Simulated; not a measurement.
# The aluminium atom (doublet): density functionals in cc-pV(Q+d)Z, part 2 of 2

Gaussian basis; cc-pV(Q+d)Z, all electrons in the functionals, frozen cores in the correlation of double hybrids and RPA. Earlier steps stand in the parts before.

### Step 12. BHLYP (unrestricted)

Input file in.yaml:

```yaml
crystal:
  periodic: [false, false, false]
  atoms:
    - {symbol: Al, position_ang: [0.000000, 0.000000, 0.000000]}
basis:
  gaussian: {orbitals: "cc-pV(Q+d)Z.json"}
magnetization: {spin_polarized: true, initial_magnetization: 1}
hamiltonian: {xc: {name: BHLYP}}
```

Launch:

```sh
> dft run in.yaml --threads 1 --pin off --events-out ev --progress --plain --max-ram 2393MiB
```

What it wrote:

```text
Functional definition: BHLYP
  name "BHLYP"
  cite "Becke, J. Chem. Phys. 98, 1372 (1993) doi:10.1063/1.464304"
  cite "Becke, Phys. Rev. A 38, 3098 (1988) doi:10.1103/PhysRevA.38.3098"
  cite "Lee, Yang & Parr, Phys. Rev. B 37, 785 (1988) doi:10.1103/PhysRevB.37.785"
  parameter a = 0.5
  exchange = (1 - a)*b88_x + a*exact_x
  correlation = lyp_c
389 factors; their error is unknown
mean field evaluation 1: about -6595.2192 eV, gradient 1.8e0 eV
mean field evaluation 2: about -6595.2798 eV, gradient 5.8e-1 eV
mean field evaluation 4: about -6595.3597 eV, gradient 1.7e-1 eV
mean field evaluation 8: about -6595.3599 eV, gradient 5.4e-4 eV
mean field -6595.35993653 eV, -242.3750071718 hartree, gradient 7.0e-6 eV, S^2 0.757216; 0 other end points of the search recorded, 0 dependent functions left out
reference -6595.36003891 eV, -242.3750109345 hartree; 7, 6 occupied and 57, 58 virtual orbitals, 389 factors
Total energy: -6595.36003891 eV, -242.3750109345 hartree
```

It took 0.36 s on 1 thread of Intel Xeon 6975P-C, shared host.

From the report: ⟨S²⟩ of the determinant 0.757 (pure doublet: 0.75).

### Step 13. CAM-B3LYP (unrestricted)

in.yaml: that of step 12 with these lines changed.

```diff
@@ -7,2 +7,2 @@
 magnetization: {spin_polarized: true, initial_magnetization: 1}
-hamiltonian: {xc: {name: BHLYP}}
+hamiltonian: {xc: {name: CAM-B3LYP}}
```

The command is unchanged.

What it wrote (excerpt; [...] marks lines left out):

```text
Functional definition: CAM-B3LYP
  name "CAM-B3LYP"
  cite "Yanai, Tew & Handy, Chem. Phys. Lett. 393, 51 (2004) doi:10.1016/j.cplett.2004.06.011"
  cite "Iikura, Tsuneda, Yanai & Hirao, J. Chem. Phys. 115, 3540 (2001) doi:10.1063/1.1383587"
  cite "Becke, Phys. Rev. A 38, 3098 (1988) doi:10.1103/PhysRevA.38.3098"
  cite "Lee, Yang & Parr, Phys. Rev. B 37, 785 (1988) doi:10.1103/PhysRevB.37.785"
  cite "Vosko, Wilk & Nusair, Can. J. Phys. 58, 1200 (1980) doi:10.1139/p80-159"
[...]
  # Exact exchange under (alpha + beta erf(omega r))/r, Becke's under what is left of 1/r.
[...]
349 factors; their error is unknown
100 factors; integrals over basis functions are off by at most 8.7e-5 eV
[...]
a density is far from that of the atoms, so the factors are made again for it
408 factors; integrals over basis functions are off by at most 1.2e-4 eV
101 factors; integrals over basis functions are off by at most 3.7e-5 eV
[...]
mean field -6595.32477025 eV, -242.3737148350 hartree, gradient 1.5e-5 eV, S^2 0.756138; 0 other end points of the search recorded, 0 dependent functions left out
reference -6595.32484339 eV, -242.3737175230 hartree; 7, 6 occupied and 57, 58 virtual orbitals, 408 factors
Total energy: -6595.32484339 eV, -242.3737175230 hartree
```

Run time: 0.87 s. Hardware: 1 thread of Intel Xeon 6975P-C, shared host.

From the report: ⟨S²⟩ of the determinant 0.756 (pure doublet: 0.75).

### Step 14. wB97X-V (unrestricted)

in.yaml: that of step 13 with these lines changed.

```diff
@@ -7,2 +7,2 @@
 magnetization: {spin_polarized: true, initial_magnetization: 1}
-hamiltonian: {xc: {name: CAM-B3LYP}}
+hamiltonian: {xc: {name: wB97X-V}}
```

The command is unchanged.

What it wrote (excerpt; [...] marks lines left out):

```text
Functional definition: wB97X-V
  name "wB97X-V"
  cite "Mardirossian & Head-Gordon, Phys. Chem. Chem. Phys. 16, 9904 (2014) doi:10.1039/C3CP54374A"
  cite "Becke, J. Chem. Phys. 107, 8554 (1997) doi:10.1063/1.475007"
  cite "Vydrov & Van Voorhis, J. Chem. Phys. 133, 244103 (2010) doi:10.1063/1.3521275"
[...]
      + integral(e_c_pw_opposite_spin*poly(b97_u_opposite, cos0, cos1)) + vv10(b, c)
349 factors; their error is unknown
90 factors; integrals over basis functions are off by at most 8.8e-4 eV
[...]
a density is far from that of the atoms, so the factors are made again for it
408 factors; integrals over basis functions are off by at most 1.2e-4 eV
90 factors; integrals over basis functions are off by at most 8.8e-4 eV
[...]
mean field -6593.93773281 eV, -242.3227421493 hartree, gradient 1.8e-5 eV, S^2 0.755728; 0 other end points of the search recorded, 0 dependent functions left out
reference -6593.93773396 eV, -242.3227421914 hartree; 7, 6 occupied and 57, 58 virtual orbitals, 408 factors
Total energy: -6593.93773396 eV, -242.3227421914 hartree
```

Wall time 2.3 s (1 thread of Intel Xeon 6975P-C, shared host).

From the report: ⟨S²⟩ of the determinant 0.756 (pure doublet: 0.75).

### Step 15. wB97M-V (unrestricted)

in.yaml: that of step 14 with these lines changed.

```diff
@@ -7,2 +7,3 @@
 magnetization: {spin_polarized: true, initial_magnetization: 1}
-hamiltonian: {xc: {name: wB97X-V}}
+hamiltonian: {xc: {name: wB97M-V}}
+output: {orbitals: {seedname: orbitals}}
```

Same command.

What it wrote (excerpt; [...] marks lines left out):

```text
Functional definition: wB97M-V
  name "wB97M-V"
  cite "Mardirossian & Head-Gordon, J. Chem. Phys. 144, 214110 (2016) doi:10.1063/1.4952647"
  cite "Becke, J. Chem. Phys. 107, 8554 (1997) doi:10.1063/1.475007"
  cite "Vydrov & Van Voorhis, J. Chem. Phys. 133, 244103 (2010) doi:10.1063/1.3521275"
  # Of w^i u^j: cxij and so on, Table III.
[...]
  gx(w, u) = 1 - cx + cx01*u + cx10*w
  gss(w, u) = css00 + css04*u^4 + css10*w + css20*w^2 + css43*w^4*u^3
  gos(w, u) = cos00 + cos10*w + (cos20 + cos21*u)*w^2 + (cos60 + cos61*u)*w^6
[...]
      + integral(e_c_pw_mod_opposite_spin*gos(b97_w_opposite, b97_u_opposite)) + vv10(b, c)
349 factors; their error is unknown
90 factors; integrals over basis functions are off by at most 8.8e-4 eV
[...]
mean field -6594.80968670 eV, -242.3547858638 hartree, gradient 4.3e-5 eV, S^2 0.751294; 0 other end points of the search recorded, 0 dependent functions left out
reference -6594.80971525 eV, -242.3547869129 hartree; 7, 6 occupied and 57, 58 virtual orbitals, 349 factors
Total energy: -6594.80971525 eV, -242.3547869129 hartree
```

It took 1.6 s on 1 thread of Intel Xeon 6975P-C, shared host.

From the report: ⟨S²⟩ of the determinant 0.751 (pure doublet: 0.75).

### Step 16. HSE06 (unrestricted)

in.yaml: that of step 15 with these lines changed.

```diff
@@ -7,3 +7,2 @@
 magnetization: {spin_polarized: true, initial_magnetization: 1}
-hamiltonian: {xc: {name: wB97M-V}}
-output: {orbitals: {seedname: orbitals}}
+hamiltonian: {xc: {name: HSE06}}
```

Same command.

What it wrote (excerpt; [...] marks lines left out):

```text
Functional definition: HSE06
  name "HSE06"
  cite "Heyd, Scuseria & Ernzerhof, J. Chem. Phys. 118, 8207 (2003) doi:10.1063/1.1564060"
  cite "Krukau, Vydrov, Izmaylov & Scuseria, J. Chem. Phys. 125, 224106 (2006) doi:10.1063/1.2404663"
  cite "Heyd & Scuseria, J. Chem. Phys. 120, 7274 (2004) doi:10.1063/1.1668634"
  cite "Ernzerhof & Perdew, J. Chem. Phys. 109, 3313 (1998) doi:10.1063/1.476928"
  cite "Perdew, Burke & Ernzerhof, Phys. Rev. Lett. 77, 3865 (1996) doi:10.1103/PhysRevLett.77.3865"
  parent pbe
[...]
  # The whole range is PBE's own exchange, as in plane waves. The composition of these papers is wPBEh.
[...]
374 factors; their error is unknown
27 factors; integrals over basis functions are off by at most 2.0e-5 eV
[...]
mean field -6591.92516548 eV, -242.2487816640 hartree, gradient 5.5e-5 eV, S^2 0.757215; 2 other end points of the search recorded, 0 dependent functions left out
reference -6591.92519623 eV, -242.2487827942 hartree; 7, 6 occupied and 57, 58 virtual orbitals, 374 factors
Total energy: -6591.92519623 eV, -242.2487827942 hartree
```

Wall time 0.87 s (1 thread of Intel Xeon 6975P-C, shared host).

From the report: ⟨S²⟩ of the determinant 0.757 (pure doublet: 0.75).

### Step 17. B2PLYP (unrestricted)

in.yaml: that of step 16 with these lines changed.

```diff
@@ -7,2 +7,3 @@
 magnetization: {spin_polarized: true, initial_magnetization: 1}
-hamiltonian: {xc: {name: HSE06}}
+hamiltonian: {xc: {name: B2PLYP}}
+correlation: {electrons: outside_noble_gas}
```

Launched as before.

What it wrote (excerpt; [...] marks lines left out):

```text
Functional definition: B2PLYP
  name "B2PLYP"
  cite "Grimme, J. Chem. Phys. 124, 034108 (2006) doi:10.1063/1.2148954"
  cite "Becke, Phys. Rev. A 38, 3098 (1988) doi:10.1103/PhysRevA.38.3098"
  cite "Lee, Yang & Parr, Phys. Rev. B 37, 785 (1988) doi:10.1103/PhysRevB.37.785"
[...]
408 factors; integrals over basis functions are off by at most 1.2e-4 eV
[...]
mean field -6591.72115245 eV, -242.2412843236 hartree, gradient 1.6e-6 eV, S^2 0.759167; 0 other end points of the search recorded, 0 dependent functions left out
5 core orbitals not correlated: weight in the atoms' cores, before any rotation towards them, 1.000 or more for the frozen orbitals, at most 0.000 for the correlated occupied ones
reference -6591.72124849 eV, -242.2412878530 hartree; 2, 1 occupied and 57, 58 virtual orbitals, 408 factors
second order -1.37206301 eV of doubles, -0.00000000 eV of singles
Total energy: -6592.09170550 eV, -242.2549018971 hartree
```

Run time: 0.72 s. Hardware: 1 thread of Intel Xeon 6975P-C, shared host.

From the report: ⟨S²⟩ of the determinant 0.759 (pure doublet: 0.75).

### Step 18. PBE-QIDH (unrestricted)

in.yaml: that of step 17 with these lines changed.

```diff
@@ -7,3 +7,3 @@
 magnetization: {spin_polarized: true, initial_magnetization: 1}
-hamiltonian: {xc: {name: B2PLYP}}
+hamiltonian: {xc: {name: PBE-QIDH}}
 correlation: {electrons: outside_noble_gas}
```

Same command.

What it wrote (excerpt; [...] marks lines left out):

```text
Functional definition: PBE-QIDH
  name "PBE-QIDH"
  cite "Brémond, Sancho-García, Pérez-Jiménez & Adamo, J. Chem. Phys. 141, 031101 (2014) doi:10.1063/1.4890314"
  cite "Perdew, Burke & Ernzerhof, Phys. Rev. Lett. 77, 3865 (1996) doi:10.1103/PhysRevLett.77.3865"
[...]
408 factors; integrals over basis functions are off by at most 1.2e-4 eV
[...]
mean field -6589.16458587 eV, -242.1473322346 hartree, gradient 6.0e-6 eV, S^2 0.763027; 0 other end points of the search recorded, 0 dependent functions left out
5 core orbitals not correlated: weight in the atoms' cores, before any rotation towards them, 1.000 or more for the frozen orbitals, at most 0.000 for the correlated occupied ones
reference -6589.16459530 eV, -242.1473325811 hartree; 2, 1 occupied and 57, 58 virtual orbitals, 408 factors
second order -1.23479079 eV of doubles, -0.00000000 eV of singles
Total energy: -6589.57619223 eV, -242.1624584892 hartree
```

Run time: 0.78 s. Hardware: 1 thread of Intel Xeon 6975P-C, shared host.

From the report: ⟨S²⟩ of the determinant 0.763 (pure doublet: 0.75).

### Step 19. RPA-PBE

in.yaml: that of step 18 with these lines changed.

```diff
@@ -7,3 +7,3 @@
 magnetization: {spin_polarized: true, initial_magnetization: 1}
-hamiltonian: {xc: {name: PBE-QIDH}}
-correlation: {electrons: outside_noble_gas}
+hamiltonian: {xc: {name: PBE}}
+correlation: {method: rpa, electrons: outside_noble_gas}
```

Same command.

What it wrote (excerpt; [...] marks lines left out):

```text
Functional definition: PBE
  name "PBE"
  cite "Perdew, Burke & Ernzerhof, Phys. Rev. Lett. 77, 3865 (1996) doi:10.1103/PhysRevLett.77.3865"
  parent pbe
[...]
408 factors; integrals over basis functions are off by at most 1.2e-4 eV
[...]
mean field -6591.50327992 eV, -242.2332776556 hartree, gradient 1.7e-6 eV, S^2 0.755386; 5 other end points of the search recorded, 0 dependent functions left out
5 core orbitals not correlated: weight in the atoms' cores, before any rotation towards them, 1.000 or more for the frozen orbitals, at most 0.000 for the correlated occupied ones
reference -6581.68677899 eV, -241.8725279005 hartree; 2, 1 occupied and 57, 58 virtual orbitals, 408 factors
Total energy: -6584.67847927 eV, -241.9824708577 hartree
```

It took 1.1 s on 1 thread of Intel Xeon 6975P-C, shared host.

From the report: ⟨S²⟩ of the determinant 0.755 (pure doublet: 0.75).

### Step 20. Side by side

```csv
functional,energy (eV),⟨S²⟩,time
SPW92,-6566.4494,0.752,0.93 s
PBE,-6591.5033,0.755,0.87 s
BLYP,-6595.5051,0.754,2.1 s
revPBE,-6593.8597,0.756,0.84 s
r2SCAN,-6594.3077,0.763,6 s
B97M-V,-6593.4409,0.753,3.5 s
PBE0,-6592.0883,0.757,0.33 s
B3LYP,-6595.8577,0.755,0.96 s
r2SCANh,-6594.2809,0.763,1.6 s
r2SCAN0,-6594.2438,0.763,1.2 s
BHLYP,-6595.3600,0.757,0.36 s
CAM-B3LYP,-6595.3248,0.756,0.87 s
wB97X-V,-6593.9377,0.756,2.3 s
wB97M-V,-6594.8097,0.751,1.6 s
HSE06,-6591.9252,0.757,0.87 s
B2PLYP,-6592.0917,0.759,0.72 s
PBE-QIDH,-6589.5762,0.763,0.78 s
RPA-PBE,-6584.6785,0.755,1.1 s
```

Orbital levels of the runs that wrote orbitals: PBE HOMO -3.08, LUMO -2.75 eV; PBE0 HOMO -3.90, LUMO -2.00 eV; wB97M-V HOMO -5.21, LUMO -0.31 eV.

### Step 21. Results

The summary covers parts 1 to 2.

| quantity | value |
| --- | --- |
| spread of total energies | 29.4 eV |
| quickest, slowest | PBE0 0.33 s, r2SCAN 6 s |

Total energies of different functionals can't be ranked; only differences within one functional count. These atomic energies are the zero for atomisation energies at the same level.
